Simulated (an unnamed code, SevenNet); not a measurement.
Rock-salt AgBr, enthalpy of formation

Reference value: -0.522 ± 0.004 eV/atom (measured, 298 K, copied from a table, unchecked, not corrected to a static lattice; as tabulated in Wang et al. (2021), doi:10.1038/s41598-021-94550-5).

```
level (code)           value (eV/atom)  difference (eV/atom)
---------------------  ---------------  --------------------
SevenNet-0 (SevenNet)           -0.324                +0.198
LDA (unnamed code)                    -0.238                +0.284
PBE (unnamed code)                    -0.316                +0.206
PBE-D3(BJ) (unnamed code)             -0.281                +0.241
HSE06 (unnamed code)                  -0.486                +0.036
```

Leaving aside SevenNet-0, a potential trained on uncorrected PBE and PBE+U energies: Closest of these to the reference: HSE06 (+0.036 eV/atom). LDA (+0.284 eV/atom) misses by most. Of these only HSE06 lands within 0.2 eV/atom. All 4 levels lie above the reference.

The measured value isn't corrected to a static lattice, so vibrations enter the comparison.  SevenNet-0, LDA, PBE, PBE-D3(BJ), HSE06: an element's reference phase differs from the standard state of thermochemical tables. HSE06: hybrids on metals are sensitive to the k mesh and can open a false gap. AgBr is taken at each level's own relaxed cell. The unnamed code's density-functional and Hartree–Fock values are scalar-relativistic unless marked +SOC, with PAW data made under PBE.

Machine-learned potentials (SevenNet-0) are trained on DFT data, which may include these solids.

Differences are worked out from the printed values.

The unnamed code is an electronic-structure program.
